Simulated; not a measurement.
A calculation on rock-salt BaO returned lattice constant a 5.490 Å, bulk modulus 77.8 GPa.

For reference: lattice constant a 5.54 Å (measured, 300 K, no zero-point or thermal correction; as tabulated in Santana et al. (2016), arXiv:1608.06321); bulk modulus 74.1 GPa (measured, 300 K, not corrected to a static lattice; as tabulated in Santana et al. (2016), arXiv:1608.06321).

Question: Which level of theory produced these numbers?
A) revPBE
B) PBE0
C) LC-ωPBE
D) PBEsol+SOC

Answer: D, PBEsol+SOC

The others give: LC-ωPBE 5.526 Å, 77.6 GPa; revPBE 5.622 Å, 63.3 GPa; PBE0 5.531 Å, 75.9 GPa.

Unless a cell is named, each level is at its own relaxed cell (LC-ωPBE 21.10, PBE0 21.15, PBEsol+SOC 20.68, revPBE 22.21 Å³/atom).

The program's density-functional and Hartree–Fock values are scalar-relativistic unless marked +SOC, with PAW data made under PBE.
